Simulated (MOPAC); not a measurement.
A run for MOPAC: PM3 on C2H2 (SMILES C#C), a point of a bond scan (R = 1.435 Å).

```
PM3 1SCF PRECISE CHARGE=0 THREADS=1
C2H2

C     -0.00000000 1    -0.00000000 1    -0.59839536 1
C      0.00000000 1     0.00000000 1     0.59839536 1
H      0.00000000 1     0.00000000 1    -2.03299943 1
H      0.00000000 1     0.00000000 1     1.66106504 1
```

It printed:

```
*******************************************************************************
 **                                                                           **
 **                              MOPAC v23.2.5                                **
 **                                                                           **
 *******************************************************************************
 ** MOPAC's Digital Object Identifier: https://doi.org/10.5281/zenodo.6511958 **
 **                                                                           **
 ** Please cite the open-source release paper for use of this MOPAC version:  **
 ** J. E. Moussa and J. J. P. Stewart (2026)                                  **
 ** MOPAC: An open-source semiempirical molecular orbital program             **
 ** J. Open Source Softw., 11(119), 8025, https://doi.org/10.21105/joss.08025 **
 *******************************************************************************

                              PM3 CALCULATION RESULTS

 *******************************************************************************
 *  PM3        - The PM3 Hamiltonian to be used
 *
 *
 *
 *                 CHARGE ON SYSTEM = 0
 *
 *
 *
 *  PRECISE    - TIGHTER CRITERIA TO BE USED
 *  1SCF       - DO 1 SCF AND THEN STOP
 *  THREADS=1  - MULTI-THREADING NOT USED
 *  T=         - A TIME OF 172800.0 SECONDS REQUESTED
 *  DUMP=N     - RESTART FILE WRITTEN EVERY 7200.0 SECONDS REQUESTED
 *******************************************************************************
PM3 1SCF PRECISE CHARGE=0 THREADS=1
 C2H2

   ATOM   CHEMICAL          X               Y               Z
  NUMBER   SYMBOL      (ANGSTROMS)     (ANGSTROMS)     (ANGSTROMS)

     1       C         -0.00000000  *  -0.00000000  *  -0.59839536  *
     2       C          0.00000000  *   0.00000000  *   0.59839536  *
     3       H          0.00000000  *   0.00000000  *  -2.03299943  *
     4       H          0.00000000  *   0.00000000  *   1.66106504  *



          CARTESIAN COORDINATES

    NO.       ATOM           X           Y           Z

     1         C         -0.0000     -0.0000     -0.5984
     2         C          0.0000      0.0000      0.5984
     3         H          0.0000      0.0000     -2.0330
     4         H          0.0000      0.0000      1.6611

  H: (PM3): J. J. P. STEWART, J. COMP. CHEM. 10, 209 (1989).
  C: (PM3): J. J. P. STEWART, J. COMP. CHEM. 10, 209 (1989).

           Empirical Formula: C2 H2  =     4 atoms



      MOLECULAR POINT GROUP   :   C*v


      RHF CALCULATION, NO. OF DOUBLY OCCUPIED LEVELS = 5


 -------------------------------------------------------------------------------
 PM3 1SCF PRECISE CHARGE=0 THREADS=1
 C2H2



     1SCF WAS SPECIFIED, SO BFGS WAS NOT USED
     SCF FIELD WAS ACHIEVED


                              PM3 CALCULATION
                                                       MOPAC v23.2.5 Linux




          FINAL HEAT OF FORMATION =         84.01121 KCAL/MOL =     351.50289 KJ/MOL


          COSMO AREA              =         69.23 SQUARE ANGSTROMS
          COSMO VOLUME            =         51.12 CUBIC ANGSTROMS

          IONIZATION POTENTIAL    =         11.318241 EV
          HOMO LUMO ENERGIES (EV) =        -11.318  1.363
          NO. OF FILLED LEVELS    =          5
          MOLECULAR WEIGHT        =         26.0378         POINT GROUP:  C*v

          MOLECULAR DIMENSIONS (Angstroms)

            Atom       Atom       Distance
            H     4    H     3     3.69406
            H     4    H     3     0.00000
            C     1    C     2     0.00000


          SCF CALCULATIONS        =          1





   ATOM   CHEMICAL          X               Y               Z
  NUMBER   SYMBOL      (ANGSTROMS)     (ANGSTROMS)     (ANGSTROMS)

     1       C         -0.00000000  *  -0.00000000  *  -0.59839536  *
     2       C          0.00000000  *   0.00000000  *   0.59839536  *
     3       H          0.00000000  *   0.00000000  *  -2.03299943  *
     4       H          0.00000000  *   0.00000000  *   1.66106504  *

                             CARTESIAN COORDINATES

   1    C       -0.000000000    -0.000000000    -0.598395360
   2    C        0.000000000     0.000000000     0.598395360
   3    H        0.000000000     0.000000000    -2.032999430
   4    H        0.000000000     0.000000000     1.661065040


           Empirical Formula: C2 H2  =     4 atoms



      MOLECULAR POINT GROUP   :   C*v


                  EIGENVALUES
 -30.60136 -18.48744 -15.27184 -11.31824 -11.31824   1.36332   2.20234   2.20234
   3.76371   6.56600


              NET ATOMIC CHARGES AND DIPOLE CONTRIBUTIONS

  ATOM NO.   TYPE          CHARGE      No. of ELECS.   s-Pop       p-Pop
    1          C          -0.217905        4.2179     1.28802     2.92988
    2          C          -0.210506        4.2105     1.22340     2.98710
    3          H           0.235537        0.7645     0.76446
    4          H           0.192874        0.8071     0.80713
 DIPOLE           X         Y         Z       TOTAL
 POINT-CHG.     0.000     0.000    -0.740     0.740
 HYBRID        -0.000    -0.000     0.094     0.094
 SUM           -0.000    -0.000    -0.646     0.646


          ATOMIC ORBITAL ELECTRON POPULATIONS

     Atom    s        px        py        pz
    1  C   1.28802   0.98930   0.98930   0.95128
    2  C   1.22340   1.01070   1.01070   0.96571
    3  H   0.76446
    4  H   0.80713

 **********************
 *                    *
 * JOB ENDED NORMALLY *
 *                    *
 **********************




 == MOPAC DONE ==
```

The run finished.

Cost: roughly 0.03 core-seconds.
